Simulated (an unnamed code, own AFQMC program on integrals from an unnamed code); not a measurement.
# CH₂N (doublet): AFQMC on the coupled-cluster ladder at distance H1–H2 along a hydrogen transfer = 0.822 Å, cc-pVTZ

How near does AFQMC come to the top of the ladder for CH₂N (doublet)?

Computed with the unnamed code, Gaussian basis, and an in-house AFQMC program on its integrals; all values are calculated. Level: cc-pVTZ, frozen cores.

The runs, in order: PBE (unrestricted); CCSD(T) on UHF; r2SCAN (unrestricted); PBE0 (unrestricted); B3LYP (unrestricted); wB97M-V (unrestricted); B2PLYP (unrestricted); CCSDT(Q) on UHF; Phaseless AFQMC, CISD trial on UHF.

## (1) The geometry

The geometry derives from fragments relaxed apart (PBE0/def2-TZVP) and kept rigid, so it is no stationary point. A hydrogen atom is moved between rigid fragments.

4 atoms, charge 0, spin multiplicity 2.

Atoms are counted from 1 here; the program's logs count them from 0.

Bond lengths: H1–H2 0.822 Å, H2–C4 1.281 Å, N3–C4 1.160 Å. Angles: H1–H2–C4 180.0°, H2–C4–N3 180.0°.

## (2) PBE (unrestricted)

The input, in.yaml:

```yaml
crystal:
  periodic: [false, false, false]
  atoms:
    - {symbol: H, position_ang: [0.000000, 0.000000, -1.547021]}
    - {symbol: H, position_ang: [0.000000, 0.000000, -0.725021]}
    - {symbol: N, position_ang: [0.000000, 0.000000, 1.716063]}
    - {symbol: C, position_ang: [0.000000, 0.000000, 0.555979]}
basis:
  gaussian: {orbitals: cc-pVTZ}
magnetization: {spin_polarized: true, initial_magnetization: 1}
hamiltonian: {xc: {name: PBE}}
output: {orbitals: {seedname: orbitals}}
```

Launch:

```console
$ dft run in.yaml --threads 1 --pin off --events-out ev --progress --plain --max-ram 5632MiB --backend cpu
```

The log of the run:

```text
Functional definition: PBE
  name "PBE"
  cite "Perdew, Burke & Ernzerhof, Phys. Rev. Lett. 77, 3865 (1996) doi:10.1103/PhysRevLett.77.3865"
  parent pbe
  parameter kappa = 0.804
  parameter beta = 0.06672455060314922
  exchange = pbe_x(kappa = kappa, mu = beta*pi^2/3)
  correlation = pbe_c(beta = beta)
459 factors; their error is unknown
mean field evaluation 1: about -2548.1108 eV, gradient 3.4e1 eV
mean field evaluation 2: about -2510.4418 eV, gradient 8.3e1 eV
mean field evaluation 4: about -2552.4590 eV, gradient 7.2e0 eV
mean field evaluation 8: about -2552.8185 eV, gradient 1.7e-1 eV
mean field evaluation 16: about -2552.8101 eV, gradient 3.7e-5 eV
mean field -2552.81013820 eV, -93.8140422219 hartree, gradient 3.8e-5 eV, S^2 0.756313; 0 other end points of the search recorded, 0 dependent functions left out
reference -2552.81016539 eV, -93.8140432211 hartree; 8, 7 occupied and 80, 81 virtual orbitals, 459 factors
Total energy: -2552.81016539 eV, -93.8140432211 hartree
```

Wall time 0.85 s (1 thread of AMD EPYC 7R13 (Zen 3), shared host); peak memory 1.6 GiB.

From the report: ⟨S²⟩ of the determinant 0.756 (pure doublet: 0.75).

## (3) CCSD(T) on UHF

Edit in.yaml of step 2 so:

```diff
@@ -10,3 +10,2 @@
 magnetization: {spin_polarized: true, initial_magnetization: 1}
-hamiltonian: {xc: {name: PBE}}
-output: {orbitals: {seedname: orbitals}}
+correlation: {method: ccsd_t, electrons: outside_noble_gas, hamiltonian_folder: ham}
```

Launch:

```console
$ dft run in.yaml --threads 1 --pin off --events-out ev --progress --plain --max-ram 16896MiB --backend cuda --devices 0, --max-vram 18GiB
```

The log of the run:

```text
Functional definition: HF
  name "HF"
  cite "Fock, Z. Phys. 61, 126 (1930) doi:10.1007/BF01340294"
  parent pbe
  exchange = exact_x
  correlation = 0
503 factors; integrals over basis functions are off by at most 1.3e-3 eV
mean field evaluation 1: about -2537.7225 eV, gradient 2.0e1 eV
mean field evaluation 2: about -2537.7252 eV, gradient 2.0e1 eV
mean field evaluation 4: about -2539.8886 eV, gradient 3.4e0 eV
mean field evaluation 8: about -2540.1624 eV, gradient 7.0e-1 eV
mean field evaluation 16: about -2540.2622 eV, gradient 2.5e-6 eV
mean field evaluation 32: about -2537.2521 eV, gradient 3.7e-1 eV
mean field -2540.26219005 eV, -93.3529136326 hartree, gradient 2.6e-6 eV, S^2 1.014287; 1 other end points of the search recorded, 0 dependent functions left out
determinant -2540.26219005 eV, -93.3529136326 hartree, with singles and doubles -2550.17264257 eV, -93.7171160454 hartree
determinant -2537.25506286 eV, -93.2424037469 hartree, with singles and doubles -2546.59246282 eV, -93.5855468662 hartree
2 core orbitals not correlated: weight in the atoms' cores, before any rotation towards them, 1.000 or more for the frozen orbitals, at most 0.000 for the correlated occupied ones
reference -2540.26219005 eV, -93.3529136326 hartree; 6, 5 occupied and 80, 81 virtual orbitals, 503 factors
second order -9.10482301 eV of doubles, -0.00000000 eV of singles
cycle   1  -9.80859050 eV  change   -6.4e-1 eV  update   2.4e-2
cycle   2  -9.84223879 eV  change   -3.4e-2 eV  update   6.4e-3
cycle   3  -9.84099623 eV  change    1.2e-3 eV  update   3.3e-3
cycle   4  -9.84821730 eV  change   -7.2e-3 eV  update   1.5e-3
cycle   5  -9.85087985 eV  change   -2.7e-3 eV  update   7.9e-4
cycle   6  -9.85230106 eV  change   -1.4e-3 eV  update   3.1e-4
cycle   7  -9.85287822 eV  change   -5.8e-4 eV  update   1.3e-4
cycle   8  -9.85299246 eV  change   -1.1e-4 eV  update   5.3e-5
cycle   9  -9.85301884 eV  change   -2.6e-5 eV  update   2.7e-5
cycle  10  -9.85301611 eV  change    2.7e-6 eV  update   1.3e-5
perturbative correction -0.51842505 eV, -0.0190517692 hartree
Total energy: -2550.63363121 eV, -93.7340570654 hartree
```

Wall time 2.4 s (1 × NVIDIA H100 80GB HBM3 with 1 thread of AMD EPYC 7R13 (Zen 3), shared host); peak host memory 1.6 GiB.

From the report: ⟨S²⟩ of the determinant 1.014 (pure doublet: 0.75); correlation -10.3714 eV; T1 0.054; largest double amplitude 0.09.

This run also writes the integrals to the folder ham.

## (4) r2SCAN (unrestricted)

Edit in.yaml of step 3 so:

```diff
@@ -10,2 +10,2 @@
 magnetization: {spin_polarized: true, initial_magnetization: 1}
-correlation: {method: ccsd_t, electrons: outside_noble_gas, hamiltonian_folder: ham}
+hamiltonian: {xc: {name: r2SCAN}}
```

Launch:

```console
$ dft run in.yaml --threads 1 --pin off --events-out ev --progress --plain --max-ram 5632MiB --backend cpu
```

The log of the run:

```text
Functional definition: r2SCAN
  name "r2SCAN"
  cite "Furness, Kaplan, Ning, Perdew & Sun, J. Phys. Chem. Lett. 11, 8208 (2020) doi:10.1021/acs.jpclett.0c02405"
  cite "Furness, Kaplan, Ning, Perdew & Sun, J. Phys. Chem. Lett. 11, 9248 (2020) doi:10.1021/acs.jpclett.0c03077"
  parent r2scan
  parameter k0 = 0.174
  parameter k1 = 0.065
  parameter a1 = 4.9479
  exchange = r2scan_x(k0 = k0, k1 = k1, a1 = a1)
  correlation = r2scan_c
459 factors; their error is unknown
mean field evaluation 1: about -2550.4276 eV, gradient 3.1e1 eV
mean field evaluation 2: about -2520.5813 eV, gradient 7.7e1 eV
mean field evaluation 4: about -2554.2452 eV, gradient 4.9e0 eV
mean field evaluation 8: about -2554.4271 eV, gradient 1.8e-1 eV
mean field evaluation 16: about -2554.4191 eV, gradient 7.7e-5 eV
mean field -2554.41906112 eV, -93.8731690488 hartree, gradient 1.3e-5 eV, S^2 0.764773; 0 other end points of the search recorded, 0 dependent functions left out
reference -2554.41906941 eV, -93.8731693534 hartree; 8, 7 occupied and 80, 81 virtual orbitals, 459 factors
Total energy: -2554.41906941 eV, -93.8731693534 hartree
```

Run time: 1.8 s. Hardware: 1 thread of AMD EPYC 7R13 (Zen 3), shared host; peak memory 1.6 GiB.

From the report: ⟨S²⟩ of the determinant 0.765 (pure doublet: 0.75).

## (5) PBE0 (unrestricted)

Edit in.yaml of step 4 so:

```diff
@@ -10,2 +10,3 @@
 magnetization: {spin_polarized: true, initial_magnetization: 1}
-hamiltonian: {xc: {name: r2SCAN}}
+hamiltonian: {xc: {name: PBE0}}
+output: {orbitals: {seedname: orbitals}}
```

Launched as before.

The log of the run:

```text
Functional definition: PBE0
  name "PBE0"
  cite "Adamo & Barone, J. Chem. Phys. 110, 6158 (1999) doi:10.1063/1.478522"
  cite "Perdew, Burke & Ernzerhof, Phys. Rev. Lett. 77, 3865 (1996) doi:10.1103/PhysRevLett.77.3865"
  parent pbe
  parameter a = 0.25
  parameter kappa = 0.804
  parameter beta = 0.06672455060314922
  exchange = (1 - a)*pbe_x(kappa = kappa, mu = beta*pi^2/3) + a*exact_x
  correlation = pbe_c(beta = beta)
471 factors; their error is unknown
mean field evaluation 1: about -2549.3279 eV, gradient 2.8e1 eV
mean field evaluation 2: about -2534.0076 eV, gradient 6.1e1 eV
mean field evaluation 4: about -2552.5770 eV, gradient 2.8e0 eV
mean field evaluation 8: about -2552.6350 eV, gradient 1.1e-1 eV
mean field evaluation 16: about -2552.6351 eV, gradient 2.7e-5 eV
mean field -2552.63505171 eV, -93.8076079122 hartree, gradient 2.7e-5 eV, S^2 0.763699; 0 other end points of the search recorded, 0 dependent functions left out
reference -2552.63507287 eV, -93.8076086898 hartree; 8, 7 occupied and 80, 81 virtual orbitals, 471 factors
Total energy: -2552.63507287 eV, -93.8076086898 hartree
```

It took 0.94 s on 1 thread of AMD EPYC 7R13 (Zen 3), shared host; peak memory 1.6 GiB.

From the report: ⟨S²⟩ of the determinant 0.764 (pure doublet: 0.75).

## (6) B3LYP (unrestricted)

Edit in.yaml of step 5 so:

```diff
@@ -10,3 +10,2 @@
 magnetization: {spin_polarized: true, initial_magnetization: 1}
-hamiltonian: {xc: {name: PBE0}}
-output: {orbitals: {seedname: orbitals}}
+hamiltonian: {xc: {name: B3LYP}}
```

The command is unchanged.

The log of the run:

```text
Functional definition: B3LYP
  name "B3LYP"
  cite "Stephens, Devlin, Chabalowski & Frisch, J. Phys. Chem. 98, 11623 (1994) doi:10.1021/j100096a001"
  cite "Becke, Phys. Rev. A 38, 3098 (1988) doi:10.1103/PhysRevA.38.3098"
  cite "Lee, Yang & Parr, Phys. Rev. B 37, 785 (1988) doi:10.1103/PhysRevB.37.785"
  cite "Vosko, Wilk & Nusair, Can. J. Phys. 58, 1200 (1980) doi:10.1139/p80-159"
  parameter a0 = 0.2
  parameter ax = 0.72
  parameter ac = 0.81
  exchange = (1 - a0 - ax)*slater_x + ax*b88_x + a0*exact_x
  correlation = (1 - ac)*vwn_rpa_c + ac*lyp_c
459 factors; their error is unknown
mean field evaluation 1: about -2552.1025 eV, gradient 3.1e1 eV
mean field evaluation 2: about -2529.2917 eV, gradient 7.1e1 eV
mean field evaluation 4: about -2555.8899 eV, gradient 3.9e0 eV
mean field evaluation 8: about -2555.9982 eV, gradient 1.0e-1 eV
mean field evaluation 16: about -2555.9964 eV, gradient 1.4e-5 eV
mean field -2555.99639410 eV, -93.9311349665 hartree, gradient 1.4e-5 eV, S^2 0.760296; 0 other end points of the search recorded, 0 dependent functions left out
reference -2555.99657944 eV, -93.9311417775 hartree; 8, 7 occupied and 80, 81 virtual orbitals, 459 factors
Total energy: -2555.99657944 eV, -93.9311417775 hartree
```

Wall time 0.91 s (1 thread of AMD EPYC 7R13 (Zen 3), shared host); peak memory 1.6 GiB.

From the report: ⟨S²⟩ of the determinant 0.760 (pure doublet: 0.75).

## (7) wB97M-V (unrestricted)

Edit in.yaml of step 6 so:

```diff
@@ -10,2 +10,3 @@
 magnetization: {spin_polarized: true, initial_magnetization: 1}
-hamiltonian: {xc: {name: B3LYP}}
+hamiltonian: {xc: {name: wB97M-V}}
+output: {orbitals: {seedname: orbitals}}
```

Launched as before.

The log of the run:

```text
Functional definition: wB97M-V
  name "wB97M-V"
  cite "Mardirossian & Head-Gordon, J. Chem. Phys. 144, 214110 (2016) doi:10.1063/1.4952647"
  cite "Becke, J. Chem. Phys. 107, 8554 (1997) doi:10.1063/1.475007"
  cite "Vydrov & Van Voorhis, J. Chem. Phys. 133, 244103 (2010) doi:10.1063/1.3521275"
  # Of w^i u^j: cxij and so on, Table III.
  parameter omega = 0.3/bohr
  parameter cx = 0.15
  parameter cx01 = 1.007
  parameter cx10 = 0.259
  parameter css00 = 0.443
  parameter css04 = -1.437
  parameter css10 = -4.535
  parameter css20 = -3.390
  parameter css43 = 4.278
  parameter cos00 = 1.000
  parameter cos10 = 1.358
  parameter cos20 = 2.924
  parameter cos21 = -8.812
  parameter cos60 = -1.390
  parameter cos61 = 9.142
  parameter b = 6.0
  parameter c = 0.01
  gx(w, u) = 1 - cx + cx01*u + cx10*w
  gss(w, u) = css00 + css04*u^4 + css10*w + css20*w^2 + css43*w^4*u^3
  gos(w, u) = cos00 + cos10*w + (cos20 + cos21*u)*w^2 + (cos60 + cos61*u)*w^6
  exchange = spin_sum(e_x_unif_sr(omega)*gx(b97_w, b97_u_x)) + cx*exact_x_sr(omega) + exact_x_lr(omega)
  correlation = spin_sum(e_c_pw_mod_same_spin*gss(b97_w, b97_u_same))
      + integral(e_c_pw_mod_opposite_spin*gos(b97_w_opposite, b97_u_opposite)) + vv10(b, c)
459 factors; their error is unknown
108 factors; integrals over basis functions are off by at most 5.2e-5 eV
mean field evaluation 1: about -2551.8815 eV, gradient 2.6e1 eV
mean field evaluation 2: about -2548.7725 eV, gradient 3.8e1 eV
mean field evaluation 4: about -2554.6405 eV, gradient 1.3e0 eV
mean field evaluation 8: about -2554.6744 eV, gradient 8.0e-2 eV
mean field evaluation 16: about -2554.6708 eV, gradient 1.7e-4 eV
mean field -2554.67075233 eV, -93.8824185302 hartree, gradient 4.7e-5 eV, S^2 0.758837; 0 other end points of the search recorded, 0 dependent functions left out
reference -2554.67078058 eV, -93.8824195683 hartree; 8, 7 occupied and 80, 81 virtual orbitals, 459 factors
Total energy: -2554.67078058 eV, -93.8824195683 hartree
```

Run time: 2.9 s. Hardware: 1 thread of AMD EPYC 7R13 (Zen 3), shared host; peak memory 1.6 GiB.

From the report: ⟨S²⟩ of the determinant 0.759 (pure doublet: 0.75).

(Part 1 of 2 ends here.)
